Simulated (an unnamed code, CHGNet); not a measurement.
**Rock-salt SnTe (cubic form, which distorts at low temperature): properties by level of theory**

Reference values: lattice constant a 6.316 Å (measured, room temperature, not corrected to a static lattice; as tabulated in Maiti et al. (2022), arXiv:2109.01420); formation enthalpy -0.315 ± 0.004 eV/atom (measured, 298 K, copied from a table, unchecked, not corrected to a static lattice; as tabulated in Wang et al. (2021), doi:10.1038/s41598-021-94550-5).

```tsv
level (code)	lattice parameter a (Å)	enthalpy of formation (eV/atom)
CHGNet 0.3.0	6.416	___
PBE-D3(BJ) (unnamed code)	6.308	___
r²SCAN+rVV10 (unnamed code)	___	-0.318
B3LYP (VWN-RPA form) (unnamed code)	6.525	-0.366
```

Task: Some entries are withheld; supply them.

Result: 
- CHGNet 0.3.0, enthalpy of formation (eV/atom): -0.466
- PBE-D3(BJ) (unnamed code), enthalpy of formation (eV/atom): -0.289
- r²SCAN+rVV10 (unnamed code), lattice parameter a (Å): 6.331

Differences from the reference values (errors of the level alone only where the reference is corrected to a static lattice):

```json
[
 {"level": "CHGNet 0.3.0", "lattice constant a (%)": "+1.58", "formation enthalpy (eV/atom)": "-0.151"},
 {"level": "PBE-D3(BJ)", "lattice constant a (%)": "-0.13", "formation enthalpy (eV/atom)": "+0.026"},
 {"level": "r²SCAN+rVV10", "lattice constant a (%)": "+0.24", "formation enthalpy (eV/atom)": "-0.003"},
 {"level": "B3LYP (VWN-RPA form)", "lattice constant a (%)": "+3.31", "formation enthalpy (eV/atom)": "-0.051"}
]
```

Nearest: lattice constant a, not ranked (reference at room or unstated temperature); formation enthalpy, not ranked (one source).

Machine-learned potentials (CHGNet 0.3.0) are trained on DFT data: a solid inside that data is no test of them.

Caveats: a distance lies near a switch of the dispersion term, which can move the cell (PBE-D3(BJ)); symmetry holds this phase in the static calculation, where it need not be a minimum (all four levels); the cell is over a tenth larger in volume than the measured one, which is the level's own overestimate, and without a dispersion term the chains of the tellurium reference also lie far too wide apart (about 49 Å³/atom), which enters the formation enthalpy (B3LYP (VWN-RPA form)); the energies of CHGNet 0.3.0 can hold anion corrections fitted to measured formation enthalpies (CHGNet 0.3.0). The unnamed code's density-functional and Hartree–Fock values are scalar-relativistic unless marked +SOC, with PAW data made under PBE.

Differences are worked out from the printed values.
